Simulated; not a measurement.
### Question
Ir (fcc (Cu type), Fm-3m) is relaxed with the unnamed program at the r²SCAN level (PAW). What lattice parameters of the conventional cell result?

### Answer
a = 3.845 Å.

Measured, for comparison: a (Å) 3.831 [static lattice; 0 K; as given in Daniel Mejia-Rodriguez, S. B. Trickey, Physical review. B. (2018), arXiv:1807.09216] against 3.845. The calculation is for a static lattice.

The r²SCAN relaxation kept the symmetry of its start. No spin polarisation was allowed. Spin–orbit coupling is left out wherever it is not named.

Potentials: the earlier of the program's two PAW sets. The files were generated under PBE; for other functionals the program regenerates the frozen cores, and for LDA and PBEsol the local potential too.
